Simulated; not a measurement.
According to DFT-HSE06 with PAW potentials, CuI in the zinc blende structure (F-43m) relaxes to a = 6.094 Å. Cu has 4 nearest neighbours from 2.64 Å (tetrahedral); I has 4 nearest neighbours from 2.64 Å (tetrahedral).

The Kohn–Sham gap is 2.59 eV (direct). The valence maximum lies at Γ and the conduction minimum at Γ. Gap from HSE06 with spin–orbit coupling: 2.37 eV (at the special points and the edges found without it).

An equation-of-state fit gives a bulk modulus of 369 kbar. Bader charges are Cu +0.38, I -0.38 e.

Measured, for comparison: gap (eV) 3.12 [temperature not stated; as given in arXiv:2211.14644] against 2.59 (2.37 with spin–orbit coupling); a (Å) 6.053 [temperature not stated; as given in arXiv:2305.18931] against 6.094; B₀ (GPa) 36.6 [temperature not stated; as given in Abhijith M. Gopakumar, M. K. Gupta, R. Mittal et al., Physical Chemistry Chemical Physics (2017), arXiv:1612.07068] against 36.9. The calculation is for a static lattice.

The HSE06 relaxation kept the symmetry of its start. The run is not spin-polarised. The hybrid was solved on a coarse mesh, the path and, where they were found, the r²SCAN edge points; its band edges are the extreme levels among these. Spin–orbit coupling is left out wherever it is not named.

Potentials: the earlier of the program's two PAW sets. The files were generated under PBE; for other functionals the program regenerates the frozen cores, and for LDA and PBEsol the local potential too.
